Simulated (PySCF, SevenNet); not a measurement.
**Rock-salt MgS, bulk modulus**

Reference value: 81 GPa (measured, corrected for zero-point motion; as tabulated in Goldzak et al. (2022), arXiv:2208.04865).

Question: What do SevenNet-l3i5, Hartree–Fock, MP2 give, and how far is each from the reference?

Answer: 
```csv
level (code),value (GPa),cell (Å³/atom),error (%)
SevenNet-l3i5 (SevenNet),72.7,17.86,-10.2
Hartree–Fock (PySCF),77.5 ± 2,18.37,-4.3
MP2 (PySCF),85.5 ± 4,17.26,+5.6
```

Nearest, and too close to rank with a margin of 5.0 % (twice that across the reference) picked here for doubts on the reference and the settings: Hartree–Fock (-4.3 %), MP2 (+5.6 %). SevenNet-l3i5 (-10.2 %) misses by most. Within 15 %: SevenNet-l3i5, Hartree–Fock, MP2. The lower of the two first-principles levels compared here, Hartree–Fock, already does so; semilocal DFT and hybrids are not among the rows.

A ± on a computed value is a rough bar: the spread of its extrapolation, a floor set from checks against published values, or a statistical error. Each level is taken at its own relaxed cell.

Machine-learned potentials (SevenNet-l3i5) are trained on DFT data, which may include these solids.

Differences are worked out from the printed values.
